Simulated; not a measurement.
**GePd, first-principles data**

GePd:
```cif
data_Ge4Pd4
_chemical_formula_sum 'Ge4 Pd4'
_space_group_name_H-M_alt 'P 1'
_space_group_IT_number 1
_cell_length_a 5.72792
_cell_length_b 3.59242
_cell_length_c 6.27416
_cell_angle_alpha 90.000
_cell_angle_beta 90.000
_cell_angle_gamma 90.000
loop_
_space_group_symop_operation_xyz
  'x, y, z'
loop_
_atom_site_label
_atom_site_type_symbol
_atom_site_fract_x
_atom_site_fract_y
_atom_site_fract_z
_atom_site_occupancy
Ge1 Ge 0.81520 0.75000 0.57920 1
Ge2 Ge 0.18480 0.25000 0.42080 1
Ge3 Ge 0.68480 0.25000 0.07920 1
Ge4 Ge 0.31520 0.75000 0.92080 1
Pd1 Pd 0.99664 0.75000 0.19095 1
Pd2 Pd 0.00336 0.25000 0.80905 1
Pd3 Pd 0.50336 0.25000 0.69095 1
Pd4 Pd 0.49664 0.75000 0.30905 1
```

Space group Pnma (No. 62); conventional cell a = 5.7279 Å, b = 3.5924 Å, c = 6.2742 Å, α = 90.00°, β = 90.00°, γ = 90.00°.

Method: DFT-r²SCAN with PAW potentials. Geometry: relaxed at this level of theory. Other levels are named where they apply.

Cell and energy:

```
Quantity                                                       Value
-----------------------------------------------------  -------------
Volume per atom                                             16.14 Å³
Density                                                   9.21 g/cm³
Formation energy from the elements (no fitted shifts)  -0.42 eV/atom
```

Electronic structure:

```
Property                                                                     Value
------------------------------------  --------------------------------------------
Electronic character                                             metallic (no gap)
Density of states at the Fermi level  0.25 states/eV per atom (mean over ±0.08 eV)
Gap with spin–orbit coupling                                       none (metallic)
```

Mechanics:

```
Quantity                             Result
----------------------------------  -------
Bulk modulus (Birch–Murnaghan fit)  136 GPa
Pressure derivative B′                  5.3
```

Charges:

```
Item                         Result
-------------  --------------------
Bader charges  Ge +0.36, Pd -0.36 e
```

Measured values beside these (the calculation is for a static lattice, so differences also hold thermal and zero-point effects unless the basis says static lattice):

```tsv
quantity	measured	r²SCAN	basis and source
ΔH_f (eV/atom)	-0.48	-0.42	room temperature; 298 K; as given in Amanda Wang, Ryan Kingsbury, Matthew McDermott et al., Scientific Reports (2021), doi:10.1038/s41598-021-94550-5
```

The workflow started from a Materials Project entry (that database holds measured and hypothetical structures alike); the Crystallography Open Database files this formula in space group No. 62, but the cells were not matched. Its standing as an ambient phase is unchecked. The cell was relaxed with r²SCAN under the symmetry of its start; its stability against distortions is not shown here. No spin polarisation was allowed. The references are the lowest solids computed at this level, not always the standard phases. Scalar-relativistic: spin–orbit coupling is off unless named, which matters more the heavier the elements.

Potentials: the later of the program's two PAW sets.
